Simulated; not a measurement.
Property card for TiCo

TiCo:
```xyz
2
Lattice="2.9887 0.0000 0.0000 0.0000 2.9887 0.0000 0.0000 0.0000 2.9887" Properties=species:S:1:pos:R:3 pbc="T T T"
Ti     0.0000     0.0000     0.0000
Co     1.4943     1.4943     1.4943
```
The run is spin-polarised; directions of the spins, atom by atom: ↓ ↑.

Space group Pm-3m (No. 221), CsCl type; conventional cell a = 2.989 Å, b = 2.989 Å, c = 2.989 Å, α = 90.00°, β = 90.00°, γ = 90.00°.

Method: plane-wave PAW r²SCAN. Structure relaxed to zero pressure with the same functional. Other levels are named where they apply.

Cell and energy:

* **Volume per atom**: 13.35 Å³
* **Density**: 6.64 g/cm³
* **Formation energy from the elements (no fitted shifts)**: -0.41 eV/atom

Electronic structure:

- Electronic character: metallic (no gap)
- Density of states at the Fermi level: 0.58 states/eV per atom (mean over ±0.08 eV)

Magnetism:

* **Magnetic order**: ferrimagnetic
* **Net moment**: 0.45 μB per atom

Mechanics:

* **Bulk modulus (Birch–Murnaghan fit)**: 161 GPa
* **Pressure derivative B′**: 4.3
* **Mechanical stability**: stable (all eigenvalues of C positive)
* **Hill bulk and shear moduli**: 160 and 88.6 GPa
* **Young's modulus**: 224 GPa
* **Poisson's ratio**: 0.27
* **Debye temperature from the elastic constants**: 510 K

Charges:

- Bader charges = Ti +1.32, Co -1.32 e

Measured values beside these (the calculation is for a static lattice, so differences also hold thermal and zero-point effects unless the basis says static lattice):

```tsv
quantity	measured	r²SCAN	basis and source
a (Å)	2.995	2.989	room temperature; as given in arXiv:1910.09660
B₀ (GPa)	154	161	room temperature; as given in arXiv:1910.09660
ΔH_f (eV/atom)	-0.43	-0.41	room temperature; 298 K; as given in Amanda Wang, Ryan Kingsbury, Matthew McDermott et al., Scientific Reports (2021), doi:10.1038/s41598-021-94550-5
```

The cell was relaxed with r²SCAN under the symmetry of its start, which this spin order keeps. The final state is ferrimagnetic, chosen from 4 collinear starts compared on coarse meshes (ties went to the first, and starts can fall back to one state), not a proven ground state. Other orbital occupations within this spin state were not tried. For itinerant 3d metals, meta-GGAs of the SCAN family and hybrids are commonly reported to give too large moments. Real TiCo is a paramagnet without ordered moments, so the ferrimagnetism here is a miss of r²SCAN. As this level gives no gap, shear constants depend on the k-mesh and smearing (Fermi–Dirac, 0.1 eV here). The references are the lowest solids computed at this level, not always the standard phases.

Potentials: the later of the program's two PAW sets.
